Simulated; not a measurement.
### Question
KF (rock salt, Fm-3m) is relaxed with the unnamed program at the PBE level (PAW). What lattice parameters of the conventional cell result?

### Answer
a = 5.421 Å.

### Question
Is it a metal or does it have a gap at this level?

### Answer
A gap of 5.96 eV, direct.

Measured, for comparison: gap (eV) 10.90 [temperature not stated; as given in David Koller, Peter Blaha, Fabien Tran, Journal of Physics Condensed Matter (2013), arXiv:1304.4470] against 5.96; a (Å) 5.311 [0 K or low temperature; as given in Klaus Doll, Hermann Stoll, Physical review. B, Condensed matter (1997), arXiv:cond-mat/9707218] against 5.421. The calculation is for a static lattice.

The cell was relaxed with PBE under the symmetry of its start.

Potentials: the later of the program's two PAW sets.
